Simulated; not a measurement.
A calculation on 1T (CdI2-type) HfS₂ returned lattice constant a 3.592 Å, lattice parameter c 5.941 Å, equilibrium volume per atom 22.13 Å³/atom.

For reference: lattice constant a 3.635 Å (measured, temperature not stated, no zero-point or thermal correction; as tabulated in Björkman (2014), arXiv:1406.2436); lattice parameter c 5.83 Å (measured, temperature not stated, zero-point anharmonic expansion removed (computed with revB86b-DF2); no thermal correction; as tabulated in Björkman (2014), arXiv:1406.2436).

Problem. Which level of theory produced these numbers?
(A) PBE0-D4
(B) PBE-D3(BJ)
(C) PBEsol
(D) PBE

Solution. C, PBEsol

The others give: PBE-D3(BJ) 3.606 Å, 5.769 Å, 21.65 Å³/atom; PBE0-D4 3.619 Å, 5.854 Å, 22.13 Å³/atom; PBE 3.651 Å, 6.822 Å, 26.26 Å³/atom.

Unless a cell is named, each level is at its own relaxed cell (PBE 26.26, PBE-D3(BJ) 21.65, PBE0-D4 22.13, PBEsol 22.13 Å³/atom).

Caveats: for a layered or molecular solid the relaxed cell lies over 5 % above the published volume, where the minimum can be shallow (PBE); the cell comes from a level without a dispersion term, which matters for the spacing of layers, chains or molecules (PBE, PBEsol). The program's density-functional and Hartree–Fock values are scalar-relativistic unless marked +SOC, with PAW data made under PBE.
